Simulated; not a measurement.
# AlH3Cl (doublet): one geometry, many settings at distance Al1–H4 along a hydrogen transfer = 2.059 Å

Aim: run AlH3Cl (doublet) at one geometry under a spread of methods and options, and see what each costs and gives.

Method: the settings change from run to run; program: unnamed code, Gaussian basis.

13 further runs of the same task are left out: 9 for a known fault of the program, 1 for a mislabelled method, 1 that didn't finish, 2 set aside as unsound or not needed.

## Step 1: What is computed

The geometry derives from fragments relaxed apart (PBE0/def2-TZVP) and kept rigid, so it is no stationary point. A hydrogen atom is moved between rigid fragments.

5 atoms, charge 0, spin multiplicity 2.

Atoms are counted from 1 here; the program's logs count them from 0.

Bond lengths: Al1–H2 1.586 Å, Al1–H3 1.586 Å. Angles: H2–Al1–H3 120.0°.

## Step 2: MRCISD+Q(9,7)/STO-3G

in.yaml

```yaml
crystal:
  periodic: [false, false, false]
  atoms:
    - {symbol: Al, position_ang: [-2.045370, 0.000000, 0.000000]}
    - {symbol: H, position_ang: [-2.838293, 1.373384, 0.000000]}
    - {symbol: H, position_ang: [-2.838293, -1.373384, 0.000000]}
    - {symbol: H, position_ang: [0.013630, 0.000000, 0.000000]}
    - {symbol: Cl, position_ang: [1.717630, 0.000000, 0.000000]}
basis:
  gaussian: {orbitals: STO-3G}
magnetization: {spin_polarized: false, initial_magnetization: 1}
hamiltonian: {pseudopotentials: {relativity: none}}
correlation: {method: fic_mrcisd_q, electrons: all, active_space: {window: {electrons: 9, orbitals: 7}}}
accuracy: high
```

Command:

```sh
$ dft run in.yaml --threads 1 --pin off --events-out ev --progress --plain --max-ram 2393MiB
```

The log of the run:

```text
Functional definition: HF
  name "HF"
  cite "Fock, Z. Phys. 61, 126 (1930) doi:10.1007/BF01340294"
  parent pbe
  exchange = exact_x
  correlation = 0
336 factors; integrals over basis functions are off by at most 1.3e-8 eV
mean field evaluation 1: about -18915.3207 eV, gradient 1.4e1 eV
mean field evaluation 2: about -18915.3495 eV, gradient 1.4e1 eV
mean field evaluation 4: about -18917.3983 eV, gradient 8.9e-1 eV
mean field evaluation 8: about -18917.4018 eV, gradient 1.4e-4 eV
mean field -18917.40182578 eV, -695.2016944221 hartree, gradient 1.9e-8 eV, S^2 0.750000; 0 other end points of the search recorded, 0 dependent functions left out
reference -18917.40182578 eV, -695.2016944221 hartree; 17, 16 occupied and 4, 5 virtual orbitals, 336 factors
state -18918.73509046 eV, -695.2506909953 hartree
contracted CI cycle   1: correlation 0.00000000 eV, 0.0000000000 hartree, residual 7.50e0 eV
contracted CI cycle   2: correlation -0.69201970 eV, -0.0254312548 hartree, residual 2.81e0 eV
contracted CI cycle   3: correlation -0.77672300 eV, -0.0285440437 hartree, residual 5.55e-1 eV
contracted CI cycle   4: correlation -0.78095757 eV, -0.0286996614 hartree, residual 9.67e-2 eV
contracted CI cycle   5: correlation -0.78108173 eV, -0.0287042241 hartree, residual 2.48e-2 eV
contracted CI cycle   6: correlation -0.78108911 eV, -0.0287044952 hartree, residual 5.23e-3 eV
contracted CI cycle   7: correlation -0.78108951 eV, -0.0287045099 hartree, residual 1.46e-3 eV
contracted CI cycle   8: correlation -0.78108955 eV, -0.0287045114 hartree, residual 5.42e-4 eV
contracted CI cycle   9: correlation -0.78108955 eV, -0.0287045116 hartree, residual 1.75e-4 eV
contracted CI cycle  10: correlation -0.78108955 eV, -0.0287045116 hartree, residual 4.54e-5 eV
state -18918.73509046 eV, -695.2506909953 hartree; corrected -18919.53174256 eV, -695.2799674197 hartree
Total energy: -18919.53174256 eV, -695.2799674197 hartree
```

Wall time 7 s (1 thread of Arm Neoverse N1, shared host).

From the report: 735 determinants; active occupations 2.00, 2.00, 1.97, 1.94, 1.01, 0.06, 0.03.

## Step 3: BCCD(T) on UHF/6-31G*

in.yaml

```yaml
crystal:
  periodic: [false, false, false]
  atoms:
    - {symbol: Al, position_ang: [-2.045370, 0.000000, 0.000000]}
    - {symbol: H, position_ang: [-2.838293, 1.373384, 0.000000]}
    - {symbol: H, position_ang: [-2.838293, -1.373384, 0.000000]}
    - {symbol: H, position_ang: [0.013630, 0.000000, 0.000000]}
    - {symbol: Cl, position_ang: [1.717630, 0.000000, 0.000000]}
basis:
  gaussian: {orbitals: "6-31G*"}
magnetization: {spin_polarized: true, initial_magnetization: 1}
correlation: {method: bccd_t, electrons: outside_noble_gas}
```

Same command.

The log of the run:

```text
Functional definition: HF
  name "HF"
  cite "Fock, Z. Phys. 61, 126 (1930) doi:10.1007/BF01340294"
  parent pbe
  exchange = exact_x
  correlation = 0
425 factors; integrals over basis functions are off by at most 6.8e-4 eV
mean field evaluation 1: about -19129.2569 eV, gradient 1.1e1 eV
mean field evaluation 2: about -19129.2730 eV, gradient 1.1e1 eV
mean field evaluation 4: about -19130.6319 eV, gradient 1.8e0 eV
mean field evaluation 8: about -19130.7590 eV, gradient 1.9e-1 eV
mean field evaluation 16: about -19130.4231 eV, gradient 5.0e0 eV
mean field evaluation 32: about -19128.7494 eV, gradient 2.0e-1 eV
mean field evaluation 64: about -19125.8551 eV, gradient 4.3e-1 eV
mean field evaluation 96: about -19128.7270 eV, gradient 1.2e-1 eV
mean field -19130.76054967 eV, -703.0424829051 hartree, gradient 2.2e-6 eV, S^2 0.796802; 2 other end points of the search recorded, 0 dependent functions left out
determinant -19130.76054967 eV, -703.0424829051 hartree, with singles and doubles -19136.44545570 eV, -703.2513993483 hartree
determinant -19128.76312633 eV, -702.9690789513 hartree, with singles and doubles -19134.30880303 eV, -703.1728788111 hartree
determinant -19128.75279025 eV, -702.9686991074 hartree, with singles and doubles -19134.29887685 eV, -703.1725140306 hartree
10 core orbitals not correlated: weight in the atoms' cores, before any rotation towards them, 1.000 or more for the frozen orbitals, at most 0.000 for the correlated occupied ones
reference -19130.76054967 eV, -703.0424829051 hartree; 7, 6 occupied and 27, 28 virtual orbitals, 425 factors
second order -4.72143119 eV of doubles, -0.00000000 eV of singles
cycle   1  -5.68231340 eV  change    2.6e-3 eV  update   6.9e-3
cycle   2  -5.68065477 eV  change    1.7e-3 eV  update   3.2e-3
cycle   3  -5.67996854 eV  change    6.9e-4 eV  update   2.0e-3
cycle   4  -5.68016421 eV  change   -2.0e-4 eV  update   9.3e-4
cycle   5  -5.68036894 eV  change   -2.0e-4 eV  update   3.3e-4
cycle   6  -5.68041529 eV  change   -4.6e-5 eV  update   1.4e-4
cycle   7  -5.68043066 eV  change   -1.5e-5 eV  update   6.1e-5
cycle   8  -5.68042933 eV  change    1.3e-6 eV  update   2.4e-5
cycle   9  -5.68042290 eV  change    6.4e-6 eV  update   7.7e-6
perturbative correction -0.12274842 eV, -0.0045109211 hartree
Total energy: -19136.56372098 eV, -703.2557455174 hartree
```

Run time: 3.8 s. Hardware: 1 thread of Arm Neoverse N1, shared host.

From the report: ⟨S²⟩ of the determinant 0.797 (pure doublet: 0.75); correlation -5.8032 eV; largest double amplitude 0.05.

## Step 4: NEVPT2(5,4)/def2-SVP

Edit in.yaml of step 3 so:

```diff
@@ -9,4 +9,4 @@
 basis:
-  gaussian: {orbitals: "6-31G*"}
-magnetization: {spin_polarized: true, initial_magnetization: 1}
-correlation: {method: bccd_t, electrons: outside_noble_gas}
+  gaussian: {orbitals: def2-SVP}
+magnetization: {spin_polarized: false, initial_magnetization: 1}
+correlation: {method: sc_nevpt2, electrons: outside_noble_gas, active_space: {window: {electrons: 5, orbitals: 4}}}
```

Launched as before.

The log of the run:

```text
Functional definition: HF
  name "HF"
  cite "Fock, Z. Phys. 61, 126 (1930) doi:10.1007/BF01340294"
  parent pbe
  exchange = exact_x
  correlation = 0
475 factors; integrals over basis functions are off by at most 1.9e-3 eV
mean field evaluation 1: about -19124.0054 eV, gradient 1.4e1 eV
mean field evaluation 2: about -19124.0078 eV, gradient 1.4e1 eV
mean field evaluation 4: about -19125.3494 eV, gradient 1.3e0 eV
mean field evaluation 8: about -19125.3654 eV, gradient 4.1e-3 eV
mean field -19125.36537581 eV, -702.8442139229 hartree, gradient 2.9e-6 eV, S^2 0.750000; 0 other end points of the search recorded, 0 dependent functions left out
reference -19125.36537581 eV, -702.8442139229 hartree; 17, 16 occupied and 34, 35 virtual orbitals, 475 factors
state -19126.06002616 eV, -702.8697418524 hartree
state -19126.06002616 eV, -702.8697418524 hartree; corrected -19131.17307301 eV, -703.0576428583 hartree
Total energy: -19131.17307301 eV, -703.0576428583 hartree
```

Run time: 2.5 s. Hardware: 1 thread of Arm Neoverse N1, shared host.

From the report: 24 determinants; active occupations 2.00, 1.95, 1.00, 0.05.

## Step 5: CASSCF(1,6)/cc-pVDZ

Edit in.yaml of step 4 so:

```diff
@@ -9,4 +9,5 @@
 basis:
-  gaussian: {orbitals: def2-SVP}
+  gaussian: {orbitals: cc-pVDZ}
 magnetization: {spin_polarized: false, initial_magnetization: 1}
-correlation: {method: sc_nevpt2, electrons: outside_noble_gas, active_space: {window: {electrons: 5, orbitals: 4}}}
+correlation: {active_space: {window: {electrons: 1, orbitals: 6}, states: [{multiplicity: 2, weights: [1, 1]}]}}
+scf: {lower_state_search: full}
```

The command is unchanged.

The log of the run:

```text
Functional definition: HF
  name "HF"
  cite "Fock, Z. Phys. 61, 126 (1930) doi:10.1007/BF01340294"
  parent pbe
  exchange = exact_x
  correlation = 0
943 factors; integrals over basis functions are off by at most 2.3e-7 eV
mean field evaluation 1: about -19130.3301 eV, gradient 1.4e1 eV
mean field evaluation 2: about -19130.3485 eV, gradient 1.4e1 eV
mean field evaluation 4: about -19131.6691 eV, gradient 1.2e0 eV
mean field evaluation 8: about -19131.6853 eV, gradient 9.6e-4 eV
mean field evaluation 16: about -19129.7171 eV, gradient 1.5e0 eV
mean field evaluation 32: about -19129.7446 eV, gradient 2.5e-6 eV
mean field evaluation 64: about -19091.9783 eV, gradient 5.2e1 eV
mean field evaluation 96: about -19131.6853 eV, gradient 7.3e-6 eV
mean field evaluation 128: about -19131.6853 eV, gradient 1.1e-6 eV
mean field evaluation 160: about -19129.7362 eV, gradient 2.5e-6 eV
mean field -19131.68531869 eV, -703.0764675398 hartree, gradient 1.4e-6 eV, S^2 0.750000; 12 other end points of the search recorded, 0 dependent functions left out
reference -19131.68531869 eV, -703.0764675398 hartree; 17, 16 occupied and 34, 35 virtual orbitals, 943 factors
state -19131.56179171 eV, -703.0719280071 hartree
state -19128.37180251 eV, -702.9546980660 hartree
Total energy: -19129.96679711 eV, -703.0133130365 hartree
```

Run time: 11 s. Hardware: 1 thread of Arm Neoverse N1, shared host.

From the report: 6 determinants; active occupations (of the averaged states) 0.50, 0.50, 0.00, 0.00, 0.00, 0.00.

## Step 6: All runs side by side

```
                                       level         correlated  functions  energy (eV)   time
                        MRCISD+Q(9,7)/STO-3G                all         21  -18919.5317    7 s
                       BCCD(T) on UHF/6-31G*  outside noble gas         44  -19136.5637  3.8 s
                        NEVPT2(5,4)/def2-SVP  outside noble gas         51  -19131.1731  2.5 s
CASSCF(1,6)/cc-pVDZ (mean of several states)                            51  -19129.9668   11 s
```

## Step 7: Summary of results

```
quantity                                               value
    runs                                                   4
quickest                         NEVPT2(5,4)/def2-SVP, 2.5 s
 slowest  CASSCF(1,6)/cc-pVDZ (mean of several states), 11 s
```

**Reading.** Total energies in different bases, with other cores or another treatment of relativity can't be set against each other. CASSCF(1,6)/cc-pVDZ (mean of several states) took 4 times as long as NEVPT2(5,4)/def2-SVP; the jobs differ in more than the method.
